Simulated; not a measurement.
# BH₂+ (singlet): wave-function methods side by side, cc-pVQZ

How much of the correlation energy of BH₂+ (singlet) does each wave-function method recover here?

Computed with an electronic-structure code, Gaussian basis. Level: cc-pVQZ, core rule «outside noble gas», up to 1 orbitals frozen.

The runs, in order: UHF; CCSD(T) on RHF; BCCD(T) on RHF; CCSDT(Q) on RHF; CASSCF and NEVPT2, 4 electrons in 6 orbitals; Full CI; Full CI in the symmetry of the determinant.

6 further runs of the same task are left out: 1 for a known fault of the program, 2 that didn't finish, 3 set aside as unsound or not needed.

### 1 The geometry

The geometry is a PBE0/def2-TZVP stationary point (not a proven minimum).

3 atoms, charge 1, spin multiplicity 1.

Atoms are counted from 1 here; the program's logs count them from 0.

Bond lengths: B1–H2 1.179 Å, B1–H3 1.179 Å. Angles: H2–B1–H3 180.0°.

In the tables R marks a restricted determinant and U an unrestricted one; 'valence' is the active space of 4 electrons in 6 orbitals; energies count from the table's Hartree-Fock row.

### 2 UHF

Contents of in.yaml:

```yaml
crystal:
  periodic: [false, false, false]
  atoms:
    - {symbol: B, position_ang: [0.000000, 0.000000, 0.000000]}
    - {symbol: H, position_ang: [0.000000, 0.000000, -1.179181]}
    - {symbol: H, position_ang: [0.000000, 0.000000, 1.179181]}
basis:
  gaussian: {orbitals: cc-pVQZ}
total_charge: 1
magnetization: {spin_polarized: true, initial_magnetization: 0}
hamiltonian: {xc: hf}
output: {orbitals: {seedname: orbitals}}
```

On the command line:

```bash
$ dft run in.yaml --threads 1 --pin off --events-out ev --progress --plain --max-ram 2393MiB
```

The program printed:

```text
Functional definition: HF
  name "HF"
  cite "Fock, Z. Phys. 61, 126 (1930) doi:10.1007/BF01340294"
  parent pbe
  exchange = exact_x
  correlation = 0
343 factors; their error is unknown
mean field evaluation 1: about -693.0313 eV, gradient 5.8e0 eV
mean field evaluation 2: about -693.3329 eV, gradient 1.5e0 eV
mean field evaluation 4: about -693.3573 eV, gradient 9.8e-2 eV
mean field evaluation 8: about -693.3553 eV, gradient 2.6e-5 eV
mean field -693.35533608 eV, -25.4803386277 hartree, gradient 2.6e-5 eV, S^2 0.000000; 0 other end points of the search recorded, 0 dependent functions left out
reference -693.35533608 eV, -25.4803386277 hartree; 3, 3 occupied and 112, 112 virtual orbitals, 343 factors
Total energy: -693.35533608 eV, -25.4803386277 hartree
```

Wall time 0.48 s (1 thread of AMD EPYC 7R43, shared host).

From the report: ⟨S²⟩ of the determinant 0.000 (pure singlet: 0.00).

The unrestricted search falls back on the restricted solution.

### 3 CCSD(T) on RHF

Edit in.yaml of step 2 so:

```diff
@@ -9,4 +9,3 @@
 total_charge: 1
-magnetization: {spin_polarized: true, initial_magnetization: 0}
-hamiltonian: {xc: hf}
-output: {orbitals: {seedname: orbitals}}
+magnetization: {spin_polarized: false}
+correlation: {method: ccsd_t, electrons: outside_noble_gas}
```

The command is unchanged.

The program printed, shortened:

```text
Functional definition: HF
  name "HF"
  cite "Fock, Z. Phys. 61, 126 (1930) doi:10.1007/BF01340294"
  parent pbe
[...]
669 factors; integrals over basis functions are off by at most 1.3e-3 eV
[...]
mean field -693.35533828 eV, -25.4803387086 hartree, gradient 1.0e-6 eV, S^2 0.000000; 0 other end points of the search recorded, 0 dependent functions left out
1 core orbitals not correlated: weight in the atoms' cores, before any rotation towards them, 1.000 or more for the frozen orbitals, at most 0.000 for the correlated occupied ones
reference -693.35533828 eV, -25.4803387086 hartree; 2, 2 occupied and 112, 112 virtual orbitals, 669 factors
second order -1.99212131 eV of doubles, -0.00000000 eV of singles
cycle   1  -2.28074416 eV  change   -2.9e-1 eV  update   3.8e-2
[...]
cycle   8  -2.41600627 eV  change   -3.1e-6 eV  update   3.6e-6
perturbative correction -0.02798306 eV, -0.0010283584 hartree
Total energy: -695.79932761 eV, -25.5701536599 hartree
```

Wall time 2.4 s (1 thread of AMD EPYC 7R43, shared host); peak memory 0.41 GiB.

From the report: correlation -2.4440 eV; T1 0.006; largest double amplitude 0.06.

### 4 BCCD(T) on RHF

Edit in.yaml of step 3 so:

```diff
@@ -10,2 +10,2 @@
 magnetization: {spin_polarized: false}
-correlation: {method: ccsd_t, electrons: outside_noble_gas}
+correlation: {method: bccd_t, electrons: outside_noble_gas}
```

Launched as before.

The program printed, shortened:

```text
Functional definition: HF
  name "HF"
  cite "Fock, Z. Phys. 61, 126 (1930) doi:10.1007/BF01340294"
  parent pbe
[...]
669 factors; integrals over basis functions are off by at most 1.3e-3 eV
[...]
mean field -693.35533828 eV, -25.4803387086 hartree, gradient 1.0e-6 eV, S^2 0.000000; 0 other end points of the search recorded, 0 dependent functions left out
1 core orbitals not correlated: weight in the atoms' cores, before any rotation towards them, 1.000 or more for the frozen orbitals, at most 0.000 for the correlated occupied ones
reference -693.35533828 eV, -25.4803387086 hartree; 2, 2 occupied and 112, 112 virtual orbitals, 669 factors
second order -1.99212131 eV of doubles, -0.00000000 eV of singles
cycle   1  -2.28198725 eV  change   -2.9e-1 eV  update   3.8e-2
[...]
cycle   8  -2.41561187 eV  change   -3.3e-6 eV  update   3.5e-6
perturbative correction -0.02842957 eV, -0.0010447675 hartree
Total energy: -695.79937972 eV, -25.5701555750 hartree
```

It took 3.3 s on 1 thread of AMD EPYC 7R43, shared host; peak memory 0.49 GiB.

From the report: correlation -2.4440 eV; largest double amplitude 0.06.

### 5 CCSDT(Q) on RHF

Edit in.yaml of step 4 so:

```diff
@@ -10,2 +10,2 @@
 magnetization: {spin_polarized: false}
-correlation: {method: bccd_t, electrons: outside_noble_gas}
+correlation: {method: ccsdt_q, electrons: outside_noble_gas}
```

The command is unchanged.

The program printed, shortened:

```text
Functional definition: HF
  name "HF"
  cite "Fock, Z. Phys. 61, 126 (1930) doi:10.1007/BF01340294"
  parent pbe
[...]
1340 factors; integrals over basis functions are off by at most 1.7e-7 eV
[...]
mean field -693.35533815 eV, -25.4803387037 hartree, gradient 1.3e-6 eV, S^2 0.000000; 0 other end points of the search recorded, 0 dependent functions left out
1 core orbitals not correlated: weight in the atoms' cores, before any rotation towards them, 1.000 or more for the frozen orbitals, at most 0.000 for the correlated occupied ones
reference -693.35533815 eV, -25.4803387037 hartree; 2, 2 occupied and 112, 112 virtual orbitals, 1340 factors
second order -1.99212520 eV of doubles, -0.00000000 eV of singles
cycle   1  -2.28073785 eV  change   -2.9e-1 eV  update   3.9e-2
[...]
cycle  11  -2.45033478 eV  change   -6.3e-9 eV  update   1.9e-7
perturbative correction -0.00049483 eV, -0.0000181846 hartree
Total energy: -695.80616775 eV, -25.5704050306 hartree
```

Wall time 33 s (1 thread of AMD EPYC 7R43, shared host); peak memory 0.75 GiB.

From the report: correlation -2.4508 eV; T1 0.006; largest double amplitude 0.06.

### 6 CASSCF and NEVPT2, 4 electrons in 6 orbitals

Edit in.yaml of step 5 so:

```diff
@@ -9,3 +9,2 @@
 total_charge: 1
-magnetization: {spin_polarized: false}
-correlation: {method: ccsdt_q, electrons: outside_noble_gas}
+correlation: {method: sc_nevpt2, electrons: outside_noble_gas, active_space: {window: {electrons: 4, orbitals: 6}, shells: [{species: B, l: s, shell: 2}, {species: B, l: p, shell: 2}, {species: H, l: s, shell: 1}]}}
```

Same command.

The program printed:

```text
Functional definition: HF
  name "HF"
  cite "Fock, Z. Phys. 61, 126 (1930) doi:10.1007/BF01340294"
  parent pbe
  exchange = exact_x
  correlation = 0
1340 factors; integrals over basis functions are off by at most 1.7e-7 eV
mean field evaluation 1: about -693.0293 eV, gradient 8.3e0 eV
mean field evaluation 2: about -693.0290 eV, gradient 8.3e0 eV
mean field evaluation 4: about -693.3553 eV, gradient 1.4e-1 eV
mean field evaluation 8: about -693.3553 eV, gradient 7.8e-5 eV
mean field -693.35533815 eV, -25.4803387037 hartree, gradient 1.3e-6 eV, S^2 0.000000; 0 other end points of the search recorded, 0 dependent functions left out
reference -693.35533815 eV, -25.4803387037 hartree; 3, 3 occupied and 112, 112 virtual orbitals, 1340 factors
state -694.49901382 eV, -25.5223680096 hartree
state -694.49901382 eV, -25.5223680096 hartree; corrected -695.55968136 eV, -25.5613468228 hartree
Total energy: -695.55968136 eV, -25.5613468228 hartree
Checks for a lower state left out: starts, orbital_swaps
```

Wall time 3.5 s (1 thread of AMD EPYC 7R43, shared host).

From the report: 37 determinants; active occupations 1.98, 1.97, 0.02, 0.01, 0.01, 0.01.

### 7 Full CI

Contents of in.yaml:

```yaml
crystal:
  periodic: [false, false, false]
  atoms:
    - {symbol: B, position_ang: [0.000000, 0.000000, 0.000000]}
    - {symbol: H, position_ang: [0.000000, 0.000000, -1.179181]}
    - {symbol: H, position_ang: [0.000000, 0.000000, 1.179181]}
basis:
  gaussian: {orbitals: cc-pVQZ}
total_charge: 1
correlation: {method: fci, electrons: outside_noble_gas}
```

The command is unchanged.

The program printed:

```text
Functional definition: HF
  name "HF"
  cite "Fock, Z. Phys. 61, 126 (1930) doi:10.1007/BF01340294"
  parent pbe
  exchange = exact_x
  correlation = 0
1340 factors; integrals over basis functions are off by at most 1.7e-7 eV
mean field evaluation 1: about -693.0293 eV, gradient 8.3e0 eV
mean field evaluation 2: about -693.0290 eV, gradient 8.3e0 eV
mean field evaluation 4: about -693.3553 eV, gradient 1.4e-1 eV
mean field evaluation 8: about -693.3553 eV, gradient 7.8e-5 eV
mean field -693.35533815 eV, -25.4803387037 hartree, gradient 1.3e-6 eV, S^2 0.000000; 0 other end points of the search recorded, 0 dependent functions left out
1 core orbitals not correlated: weight in the atoms' cores, before any rotation towards them, 1.000 or more for the frozen orbitals, at most 0.000 for the correlated occupied ones
reference -693.35533815 eV, -25.4803387037 hartree; 2, 2 occupied and 112, 112 virtual orbitals, 1340 factors
Error: with vectors over 5255205 determinants and the model space of their search the run needs 3.50 GiB of the host's memory, and 2.33 GiB are given
refused for memory
```

Run time: 6.5 s. Hardware: 1 thread of AMD EPYC 7R43, shared host; peak memory 0.65 GiB.

The run was refused for memory; it gives no energy for the table.

### 8 Full CI in the symmetry of the determinant

Edit in.yaml of step 7 so:

```diff
@@ -7,3 +7,3 @@
 basis:
-  gaussian: {orbitals: cc-pVQZ}
+  gaussian: {orbitals: cc-pVQZ, occupation: {up: {"Ag": 2, "B1u": 1}, down: {"Ag": 2, "B1u": 1}}}
 total_charge: 1
```

Launched as before.

The program printed:

```text
Functional definition: HF
  name "HF"
  cite "Fock, Z. Phys. 61, 126 (1930) doi:10.1007/BF01340294"
  parent pbe
  exchange = exact_x
  correlation = 0
1340 factors; integrals over basis functions are off by at most 1.7e-7 eV
mean field evaluation 1: about -693.0293 eV, gradient 8.3e0 eV
mean field evaluation 2: about -693.3555 eV, gradient 1.9e-1 eV
mean field evaluation 4: about -693.3553 eV, gradient 2.0e-4 eV
mean field -693.35533815 eV, -25.4803387037 hartree, gradient 1.2e-6 eV, S^2 0.000000; 0 other end points of the search recorded, 0 dependent functions left out
1 core orbitals not correlated: weight in the atoms' cores, before any rotation towards them, 1.000 or more for the frozen orbitals, at most 0.000 for the correlated occupied ones
reference -693.35533815 eV, -25.4803387037 hartree; 2, 2 occupied and 112, 112 virtual orbitals, 1340 factors
Error: with vectors over 5255205 determinants and the model space of their search the run needs 3.48 GiB of the host's memory, and 2.33 GiB are given
refused for memory
```

Run time: 6 s. Hardware: 1 thread of AMD EPYC 7R43, shared host; peak memory 0.66 GiB.

The run was refused for memory; it gives no energy for the table.

### 9 Natural occupations

Natural occupations of the CASSCF valence state about the gap (report; correlated orbitals 1 to 6): 1.978, 1.967, 0.020, 0.013, 0.011, 0.011. The count of effectively unpaired electrons, Σ n²(2 − n)², is 0.01; a single determinant of this spin has 0.

### 10 Misses and costs

The yardstick is RCCSDT(Q), where the cluster series has nearly closed. Rows without a time come out of other runs: HF, MP2 and CCSD of CCSD(T), CCSDT of CCSDT(Q), CASSCF and MRCISD of the multireference runs.

Differences are taken before rounding.

| method | energy from the lowest RHF (meV) | from RCCSDT(Q) (meV) | time |
| --- | --- | --- | --- |
| RHF | 0.0 | +2450.8 |  |
| RMP2 | -1992.1 | +458.7 |  |
| RCCSD | -2416.0 | +34.8 |  |
| RCCSD(T) | -2444.0 | +6.8 | 2.4 s |
| BCCD(T) | -2444.0 | +6.8 | 3.3 s |
| RCCSDT | -2450.3 | +0.5 |  |
| RCCSDT(Q) | -2450.8 | 0 | 33 s |
| CASSCF valence | -1143.7 | +1307.2 |  |
| NEVPT2 valence | -2204.3 | +246.5 | 3.5 s |

### 11 What came out

| quantity | value |
| --- | --- |
| RCCSDT(Q) below the RHF energy | -2.4508 eV |
| RMP2 from RCCSDT(Q) | +458.7 meV |
| RCCSD from RCCSDT(Q) | +34.8 meV |
| RCCSD(T) from RCCSDT(Q) | +6.8 meV |
| NEVPT2 valence from RCCSDT(Q) | +246.5 meV |
| levels within 1 kcal/mol (43 meV) | RCCSD, RCCSD(T), BCCD(T), RCCSDT |
| T1 diagnostic | 0.006 |
| effectively unpaired electrons | 0.01 |

In words: RCCSD(T) misses by +6.8 meV, 0.3 % of the correlation energy. One determinant dominates. These misses are within one basis, not against nature.
